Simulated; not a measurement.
# CHB (singlet): one geometry, many settings at a displaced geometry (v1)

Aim: run CHB (singlet) at one geometry under a spread of methods and options, and see what each costs and gives.

The runs use an electronic-structure code, Gaussian basis; the settings change from run to run.

10 further runs of the same task are left out: 2 that didn't finish, 8 set aside as unsound or not needed. Runs told in other sessions of the task aren't counted.

## 1. What is computed

The geometry is a PBE0/def2-TZVP stationary point (not a proven minimum) with its atoms shifted at random (size 0.040 Å).

3 atoms, charge 0, spin multiplicity 1.

Atoms are counted from 1 here; the program's logs count them from 0.

Bond lengths: B1–C2 1.396 Å, C2–H3 1.154 Å. Angles: B1–C2–H3 132.4°.

## 2. NEVPT2(4,7)/def2-mTZVP

in.yaml

```yaml
crystal:
  periodic: [false, false, false]
  atoms:
    - {symbol: B, position_ang: [-0.001574, 0.090727, 0.791483]}
    - {symbol: C, position_ang: [-0.002407, -0.130793, -0.587290]}
    - {symbol: H, position_ang: [0.045557, 0.585423, -1.491120]}
basis:
  gaussian: {orbitals: def2-mTZVP}
correlation: {method: sc_nevpt2, electrons: outside_noble_gas, active_space: {window: {electrons: 4, orbitals: 7}, states: [{multiplicity: 1, weights: [1, 1, 0.5, 1]}], root: 1}}
accuracy: high
output: {forces: true}
```

Run with:

```bash
$ dft run in.yaml --threads 1 --pin off --events-out ev --progress --plain --max-ram 2393MiB
```

The log of the run, cut to the lines that bear on the results:

```text
Functional definition: HF
  name "HF"
  cite "Fock, Z. Phys. 61, 126 (1930) doi:10.1007/BF01340294"
  parent pbe
[...]
783 factors; integrals over basis functions are off by at most 3.4e-9 eV
[...]
mean field -1710.83625447 eV, -62.8720727054 hartree, gradient 8.6e-8 eV, S^2 0.000000; 10 other end points of the search recorded, 0 dependent functions left out; unrestricted orbitals would lower it
reference -1710.80143444 eV, -62.8707930927 hartree; 6, 6 occupied and 35, 35 virtual orbitals, 783 factors
state -1713.89850691 eV, -62.9846084067 hartree
state -1713.69686905 eV, -62.9771983521 hartree
state -1712.21866239 eV, -62.9228752594 hartree
state -1711.77920823 eV, -62.9067256170 hartree
state -1713.89850691 eV, -62.9846084067 hartree; corrected -1717.44489880 eV, -63.1149359049 hartree
state -1713.69686905 eV, -62.9771983521 hartree; corrected -1717.20608752 eV, -63.1061597522 hartree
state -1712.21866239 eV, -62.9228752594 hartree; corrected -1715.58119430 eV, -63.0464460278 hartree
state -1711.77920823 eV, -62.9067256170 hartree; corrected -1715.26739601 eV, -63.0349141534 hartree
[...]
WARN: the results are in doubt because close orbitals or states may skew the forces
Total energy: -1717.20608752 eV, -63.1061597522 hartree
Atom 0 at    -0.001574     0.090727     0.791483 Å, force    -0.025029    -0.339134     0.702508 eV/Å
Atom 1 at    -0.002407    -0.130793    -0.587290 Å, force     0.144311     2.230000    -2.218550 eV/Å
Atom 2 at     0.045557     0.585423    -1.491120 Å, force    -0.119282    -1.890866     1.516042 eV/Å
Dipole moment:     0.009577     0.170946     0.005886 e Å
In doubt: close orbitals or states may skew the forces
```

Run time: 3.4 s. Hardware: 1 thread of Arm Neoverse V1, shared host.

From the report: 221 determinants; active occupations (of the averaged states) 1.49, 1.19, 1.12, 0.10, 0.07, 0.02, 0.00. Mind the lines of doubt at the end of the log.

## 3. MRCISD+Q(relaxed)(10,7)/6-31G

in.yaml

```yaml
crystal:
  periodic: [false, false, false]
  atoms:
    - {symbol: B, position_ang: [-0.001574, 0.090727, 0.791483]}
    - {symbol: C, position_ang: [-0.002407, -0.130793, -0.587290]}
    - {symbol: H, position_ang: [0.045557, 0.585423, -1.491120]}
basis:
  gaussian: {orbitals: 6-31G}
correlation: {method: fic_mrcisd_q_relaxed, electrons: all, active_space: {window: {electrons: 10, orbitals: 7}}}
accuracy: high
```

The command is unchanged.

The log of the run, cut to the lines that bear on the results:

```text
Functional definition: HF
  name "HF"
  cite "Fock, Z. Phys. 61, 126 (1930) doi:10.1007/BF01340294"
  parent pbe
[...]
476 factors; integrals over basis functions are off by at most 3.2e-9 eV
[...]
mean field -1709.67588374 eV, -62.8294298676 hartree, gradient 7.5e-9 eV, S^2 0.000000; 8 other end points of the search recorded, 0 dependent functions left out; unrestricted orbitals would lower it
reference -1709.67588374 eV, -62.8294298676 hartree; 6, 6 occupied and 14, 14 virtual orbitals, 476 factors
state -1712.90820435 eV, -62.9482154588 hartree
contracted CI cycle   1: correlation 0.00000000 eV, 0.0000000000 hartree, residual 1.28e1 eV
contracted CI cycle   2: correlation -2.35711898 eV, -0.0866225247 hartree, residual 3.35e0 eV
contracted CI cycle   3: correlation -2.51815266 eV, -0.0925404032 hartree, residual 1.19e0 eV
contracted CI cycle   4: correlation -2.54391544 eV, -0.0934871682 hartree, residual 6.38e-1 eV
[...]
contracted CI cycle  12: correlation -2.55252075 eV, -0.0938034073 hartree, residual 3.03e-3 eV
contracted CI cycle  13: correlation -2.55252089 eV, -0.0938034124 hartree, residual 1.76e-3 eV
contracted CI cycle  14: correlation -2.55252094 eV, -0.0938034143 hartree, residual 1.17e-3 eV
contracted CI cycle  15: correlation -2.55252096 eV, -0.0938034152 hartree, residual 6.30e-4 eV
contracted CI cycle  16: correlation -2.55252097 eV, -0.0938034155 hartree, residual 3.99e-4 eV
contracted CI cycle  17: correlation -2.55252097 eV, -0.0938034156 hartree, residual 2.32e-4 eV
contracted CI cycle  18: correlation -2.55252097 eV, -0.0938034156 hartree, residual 1.11e-4 eV
contracted CI cycle  19: correlation -2.55252097 eV, -0.0938034156 hartree, residual 4.14e-5 eV
contracted CI cycle  20: correlation -2.55252097 eV, -0.0938034156 hartree, residual 2.79e-5 eV
state -1712.90820435 eV, -62.9482154588 hartree; corrected -1715.60660041 eV, -63.0473796851 hartree
WARN: 1 active orbitals are nearly empty or full. The corrections depend on them more than the energy does, and are more stable in an active space without them
Total energy: -1715.60660041 eV, -63.0473796851 hartree
```

Run time: 2.1 s. Hardware: 1 thread of Arm Neoverse V1, shared host.

From the report: 221 determinants; active occupations 2.00, 2.00, 2.00, 1.87, 1.53, 0.47, 0.14. The report marks this result as in doubt.

## 4. CCSD(T) on UHF/6-31G

Changes to in.yaml since step 3:

```diff
@@ -8,3 +8,4 @@
   gaussian: {orbitals: 6-31G}
-correlation: {method: fic_mrcisd_q_relaxed, electrons: all, active_space: {window: {electrons: 10, orbitals: 7}}}
-accuracy: high
+magnetization: {spin_polarized: true, initial_magnetization: 0}
+correlation: {method: ccsd_t, electrons: valence, diis_vectors: 2}
+output: {forces: true}
```

The command is unchanged.

The log of the run, cut to the lines that bear on the results:

```text
Functional definition: HF
  name "HF"
  cite "Fock, Z. Phys. 61, 126 (1930) doi:10.1007/BF01340294"
  parent pbe
[...]
285 factors; integrals over basis functions are off by at most 2.7e-4 eV
[...]
mean field -1712.17312869 eV, -62.9212019266 hartree, gradient 1.4e-6 eV, S^2 1.348080; 18 other end points of the search recorded, 0 dependent functions left out
determinant -1712.17312869 eV, -62.9212019266 hartree, with singles and doubles -1715.38775949 eV, -63.0393374296 hartree
determinant -1712.00254341 eV, -62.9149330333 hartree, with singles and doubles -1715.32560696 eV, -63.0370533662 hartree
determinant -1710.45218334 eV, -62.8579583516 hartree, with singles and doubles -1713.60863437 eV, -62.9739557873 hartree
determinant -1710.45026299 eV, -62.8578877800 hartree, with singles and doubles -1713.50456549 eV, -62.9701313267 hartree
[...]
determinant -1709.67586152 eV, -62.8294290509 hartree, with singles and doubles -1715.07358965 eV, -63.0277919009 hartree
2 core orbitals not correlated: weight in the atoms' cores, before any rotation towards them, 1.000 or more for the frozen orbitals, at most 0.000 for the correlated occupied ones
reference -1712.17312869 eV, -62.9212019266 hartree; 4, 4 occupied and 14, 14 virtual orbitals, 285 factors
second order -2.30956574 eV of doubles, -0.00000000 eV of singles
cycle   1  -3.23250095 eV  change   -2.2e-6 eV  update   2.8e-6
[...]
cycle  14  -3.23251457 eV  change    8.2e-8 eV  update   7.6e-8
perturbative correction -0.10446596 eV, -0.0038390532 hartree
[...]
Total energy: -1715.51010921 eV, -63.0438336991 hartree
Atom 0 at    -0.001574     0.090727     0.791483 Å, force    -0.018003    -0.159788     1.066473 eV/Å
Atom 1 at    -0.002407    -0.130793    -0.587290 Å, force     0.108630     1.593442    -2.238218 eV/Å
Atom 2 at     0.045557     0.585423    -1.491120 Å, force    -0.090628    -1.433654     1.171745 eV/Å
Dipole moment:     0.003487     0.059412    -0.016742 e Å
```

Wall time 1.7 s (1 thread of Arm Neoverse V1, shared host).

From the report: ⟨S²⟩ of the determinant 1.348 (pure singlet: 0.00); correlation -3.3370 eV; T1 0.068; largest double amplitude 0.15. The determinant of CCSD(T) (⟨S²⟩ 1.35) is far from a pure spin state, so its energy mixes those of several spin states; high orders of coupled cluster remove much of that, low ones don't.

## 5. HF/aug-cc-pVDZ

Changes to in.yaml since step 4:

```diff
@@ -7,5 +7,5 @@
 basis:
-  gaussian: {orbitals: 6-31G}
+  gaussian: {orbitals: aug-cc-pVDZ}
 magnetization: {spin_polarized: true, initial_magnetization: 0}
-correlation: {method: ccsd_t, electrons: valence, diis_vectors: 2}
-output: {forces: true}
+hamiltonian: {xc: hf}
+output: {orbitals: {seedname: orbitals}}
```

Launched as before.

The log of the run, cut to the lines that bear on the results:

```text
Functional definition: HF
  name "HF"
  cite "Fock, Z. Phys. 61, 126 (1930) doi:10.1007/BF01340294"
  parent pbe
[...]
634 factors; their error is unknown
[...]
mean field -1712.90332747 eV, -62.9480362370 hartree, gradient 8.9e-6 eV, S^2 1.290333; 5 other end points of the search recorded, 0 dependent functions left out
reference -1712.90332747 eV, -62.9480362370 hartree; 6, 6 occupied and 49, 49 virtual orbitals, 634 factors
Total energy: -1712.90332747 eV, -62.9480362370 hartree
```

It took 0.93 s on 1 thread of Arm Neoverse V1, shared host.

From the report: ⟨S²⟩ of the determinant 1.290 (pure singlet: 0.00). The determinant of HF (⟨S²⟩ 1.29) is far from a pure spin state, so its energy mixes those of several spin states; that is harmless only where they are near-degenerate.

## 6. MP2 on RHF/6-31++G**

in.yaml

```yaml
crystal:
  periodic: [false, false, false]
  atoms:
    - {symbol: B, position_ang: [-0.001574, 0.090727, 0.791483]}
    - {symbol: C, position_ang: [-0.002407, -0.130793, -0.587290]}
    - {symbol: H, position_ang: [0.045557, 0.585423, -1.491120]}
basis:
  gaussian: {orbitals: "6-31++G**", point_charges: [{charge: -0.50, position_ang: [4.325, 0.891, -0.832]}]}
magnetization: {spin_polarized: false}
correlation: {method: mp2, electrons: valence}
scf: {lower_state_search: light}
```

The command is unchanged.

The log of the run, cut to the lines that bear on the results:

```text
Functional definition: HF
  name "HF"
  cite "Fock, Z. Phys. 61, 126 (1930) doi:10.1007/BF01340294"
  parent pbe
[...]
391 factors; integrals over basis functions are off by at most 1.1e-3 eV
[...]
mean field -1710.67066496 eV, -62.8659874031 hartree, gradient 1.3e-6 eV, S^2 0.000000; 7 other end points of the search recorded, 0 dependent functions left out; unrestricted orbitals would lower it
[...]
unrestricted determinant -1712.76338446 eV, -62.9428934260 hartree, S^2 1.3100
2 core orbitals not correlated: weight in the atoms' cores, before any rotation towards them, 1.000 or more for the frozen orbitals, at most 0.000 for the correlated occupied ones
reference -1710.67066496 eV, -62.8659874031 hartree; 4, 4 occupied and 38, 38 virtual orbitals, 391 factors
second order -4.78171859 eV of doubles, -0.00000000 eV of singles
Total energy: -1715.45238355 eV, -63.0417123200 hartree
```

Run time: 0.42 s. Hardware: 1 thread of Arm Neoverse V1, shared host.

## 7. CCSDT(Q)/B on RHF/6-31G*

in.yaml

```yaml
crystal:
  periodic: [false, false, false]
  atoms:
    - {symbol: B, position_ang: [-0.001574, 0.090727, 0.791483]}
    - {symbol: C, position_ang: [-0.002407, -0.130793, -0.587290]}
    - {symbol: H, position_ang: [0.045557, 0.585423, -1.491120]}
basis:
  gaussian: {orbitals: "6-31G*"}
magnetization: {spin_polarized: false}
correlation: {method: ccsdt_q_b, electrons: outside_noble_gas}
scf: {lower_state_search: off}
```

Same command.

The log of the run, cut to the lines that bear on the results:

```text
Functional definition: HF
  name "HF"
  cite "Fock, Z. Phys. 61, 126 (1930) doi:10.1007/BF01340294"
  parent pbe
[...]
552 factors; integrals over basis functions are off by at most 1.6e-7 eV
[...]
mean field -1710.22195433 eV, -62.8494975917 hartree, gradient 2.5e-6 eV, S^2 0.000000; 0 other end points of the search recorded, 0 dependent functions left out
2 core orbitals not correlated: weight in the atoms' cores, before any rotation towards them, 1.000 or more for the frozen orbitals, at most 0.000 for the correlated occupied ones
reference -1710.22195433 eV, -62.8494975917 hartree; 4, 4 occupied and 26, 26 virtual orbitals, 552 factors
second order -5.44112482 eV of doubles, -0.00000000 eV of singles
cycle   1  -5.73810304 eV  change   -3.0e-1 eV  update   1.7e-1
[...]
cycle  26  -7.22228792 eV  change   -2.7e-7 eV  update   2.1e-7
perturbative correction -0.05199460 eV, -0.0019107664 hartree
Total energy: -1717.49623685 eV, -63.1168225437 hartree
Checks for a lower state left out: stability, starts, cluster_reference, orbital_swaps, neighbouring_geometries, increment
```

Run time: 2.4 s. Hardware: 1 thread of Arm Neoverse V1, shared host.

From the report: correlation -7.2743 eV; T1 0.095; largest double amplitude 0.47.

## 8. HF/def2-mTZVP

in.yaml

```yaml
crystal:
  periodic: [false, false, false]
  atoms:
    - {symbol: B, position_ang: [-0.001574, 0.090727, 0.791483]}
    - {symbol: C, position_ang: [-0.002407, -0.130793, -0.587290]}
    - {symbol: H, position_ang: [0.045557, 0.585423, -1.491120]}
basis:
  gaussian: {orbitals: def2-mTZVP, fitting: {mean_field: def2-universal-jkfit}}
magnetization: {spin_polarized: true, initial_magnetization: 0}
hamiltonian: {xc: hf}
output: {orbitals: {seedname: orbitals}}
```

Same command.

The log of the run, cut to the lines that bear on the results:

```text
Functional definition: HF
  name "HF"
  cite "Fock, Z. Phys. 61, 126 (1930) doi:10.1007/BF01340294"
  parent pbe
[...]
168 factors; integrals over basis functions are off by at most 4.5e-1 eV
[...]
mean field -1713.11691061 eV, -62.9558852727 hartree, gradient 6.2e-6 eV, S^2 1.310939; 8 other end points of the search recorded, 0 dependent functions left out
reference -1713.11691061 eV, -62.9558852727 hartree; 6, 6 occupied and 35, 35 virtual orbitals, 168 factors
Total energy: -1713.11691061 eV, -62.9558852727 hartree
```

It took 0.51 s on 1 thread of Arm Neoverse V1, shared host.

From the report: ⟨S²⟩ of the determinant 1.311 (pure singlet: 0.00). The determinant of HF (⟨S²⟩ 1.31) is far from a pure spin state, so its energy mixes those of several spin states; that is harmless only where they are near-degenerate.

## 9. BCCD(T)/def2-mTZVP

in.yaml

```yaml
crystal:
  periodic: [false, false, false]
  atoms:
    - {symbol: B, position_ang: [-0.001574, 0.090727, 0.791483]}
    - {symbol: C, position_ang: [-0.002407, -0.130793, -0.587290]}
    - {symbol: H, position_ang: [0.045557, 0.585423, -1.491120]}
basis:
  gaussian: {orbitals: def2-mTZVP, point_charges: [{charge: 0.50, position_ang: [3.051, -0.154, 0.339]}]}
magnetization: {spin_polarized: false}
hamiltonian: {xc: {name: PBE0}}
correlation: {method: bccd_t, electrons: outside_noble_gas}
scf: {lower_state_search: full}
output: {forces: true}
```

Same command.

The log of the run, cut to the lines that bear on the results:

```text
Functional definition: PBE0
  name "PBE0"
  cite "Adamo & Barone, J. Chem. Phys. 110, 6158 (1999) doi:10.1063/1.478522"
  cite "Perdew, Burke & Ernzerhof, Phys. Rev. Lett. 77, 3865 (1996) doi:10.1103/PhysRevLett.77.3865"
  parent pbe
[...]
385 factors; integrals over basis functions are off by at most 1.3e-3 eV
[...]
mean field -1720.34100465 eV, -63.2213658318 hartree, gradient 2.8e-6 eV, S^2 0.000000; 4 other end points of the search recorded, 0 dependent functions left out; unrestricted orbitals would lower it
[...]
unrestricted determinant -1713.33441971 eV, -62.9638785846 hartree, S^2 1.2923
2 core orbitals not correlated: weight in the atoms' cores, before any rotation towards them, 1.000 or more for the frozen orbitals, at most 0.000 for the correlated occupied ones
reference -1710.73996925 eV, -62.8685342886 hartree; 4, 4 occupied and 35, 35 virtual orbitals, 385 factors
second order -6.48405242 eV of doubles, -0.21406213 eV of singles
cycle   1  -6.14554284 eV  change    5.4e-1 eV  update   1.5e-1
[...]
cycle  25  -6.89296344 eV  change    4.8e-8 eV  update   2.4e-7
perturbative correction -0.62233606 eV, -0.0228704283 hartree
[...]
Total energy: -1718.25526874 eV, -63.1447164511 hartree
Atom 0 at    -0.001574     0.090727     0.791483 Å, force     0.039822     0.091094     0.336997 eV/Å
Atom 1 at    -0.002407    -0.130793    -0.587290 Å, force     0.251864     1.054249    -1.814991 eV/Å
Atom 2 at     0.045557     0.585423    -1.491120 Å, force    -0.084045    -1.148106     1.522127 eV/Å
Dipole moment:    -0.171976     0.018229     0.001519 e Å
```

Wall time 2.5 s (1 thread of Arm Neoverse V1, shared host).

From the report: correlation -7.5153 eV; largest double amplitude 0.30.

## 10. CCSDT on RHF/def2-SVPD

in.yaml

```yaml
crystal:
  periodic: [false, false, false]
  atoms:
    - {symbol: B, position_ang: [-0.001574, 0.090727, 0.791483]}
    - {symbol: C, position_ang: [-0.002407, -0.130793, -0.587290]}
    - {symbol: H, position_ang: [0.045557, 0.585423, -1.491120]}
basis:
  gaussian: {orbitals: def2-SVPD, point_charges: [{charge: 1.00, position_ang: [4.099, -0.866, -0.808]}]}
magnetization: {spin_polarized: false}
correlation: {method: ccsdt, electrons: outside_noble_gas, diis_vectors: 2}
scf: {lower_state_search: full}
```

Same command.

The log of the run, cut to the lines that bear on the results:

```text
Functional definition: HF
  name "HF"
  cite "Fock, Z. Phys. 61, 126 (1930) doi:10.1007/BF01340294"
  parent pbe
[...]
821 factors; integrals over basis functions are off by at most 2.2e-7 eV
[...]
mean field -1709.38004241 eV, -62.8185578990 hartree, gradient 2.0e-6 eV, S^2 0.000000; 9 other end points of the search recorded, 0 dependent functions left out; unrestricted orbitals would lower it
[...]
determinant -1709.38004241 eV, -62.8185578990 hartree, with singles and doubles -1716.09185695 eV, -63.0652125340 hartree
determinant -1708.62933475 eV, -62.7909699013 hartree, with singles and doubles -1714.12156463 eV, -62.9928056268 hartree
determinant -1707.17467085 eV, -62.7375119892 hartree, with singles and doubles -1715.08868173 eV, -63.0283465245 hartree
[...]
unrestricted determinant -1711.63317939 eV, -62.9013591561 hartree, S^2 1.2711
2 core orbitals not correlated: weight in the atoms' cores, before any rotation towards them, 1.000 or more for the frozen orbitals, at most 0.000 for the correlated occupied ones
reference -1709.38004241 eV, -62.8185578990 hartree; 4, 4 occupied and 42, 42 virtual orbitals, 821 factors
second order -5.39786234 eV of doubles, -0.00000000 eV of singles
cycle   1  -5.79810809 eV  change   -4.0e-1 eV  update   1.6e-1
[...]
cycle  15  -7.39958251 eV  change   -1.6e-7 eV  update   1.2e-7
Total energy: -1716.77962491 eV, -63.0904875406 hartree
```

Run time: 46 s. Hardware: 1 thread of Arm Neoverse V1, shared host.

From the report: correlation -7.3996 eV; T1 0.195; largest double amplitude 0.45.

## 11. The runs in one table

 † marks a result that the program doubts.

```tsv
level	correlated	functions	energy (eV)	time
NEVPT2(4,7)/def2-mTZVP (excited root 1 of an average) †	outside noble gas	41	-1717.2061	3.4 s
MRCISD+Q(relaxed)(10,7)/6-31G †	all	20	-1715.6066	2.1 s
CCSD(T) on UHF/6-31G	valence	20	-1715.5101	1.7 s
HF/aug-cc-pVDZ		55	-1712.9033	0.93 s
MP2 on RHF/6-31++G** (beside a point charge)	valence	44	-1715.4524	0.42 s
CCSDT(Q)/B on RHF/6-31G*	outside noble gas	32	-1717.4962	2.4 s
HF/def2-mTZVP		41	-1713.1169	0.51 s
BCCD(T)/def2-mTZVP (beside a point charge, on PBE0 orbitals)	outside noble gas	41	-1718.2553	2.5 s
CCSDT on RHF/def2-SVPD (beside a point charge)	outside noble gas	48	-1716.7796	46 s
```

## 12. What came out

```
quantity                                                 value
    runs                                                     9
quickest  MP2 on RHF/6-31++G** (beside a point charge), 0.42 s
 slowest  CCSDT on RHF/def2-SVPD (beside a point charge), 46 s
```

**Reading.** Total energies in different bases, with other cores or another treatment of relativity can't be set against each other. CCSDT on RHF/def2-SVPD (beside a point charge) took 110 times as long as MP2 on RHF/6-31++G** (beside a point charge); the jobs differ in more than the method.
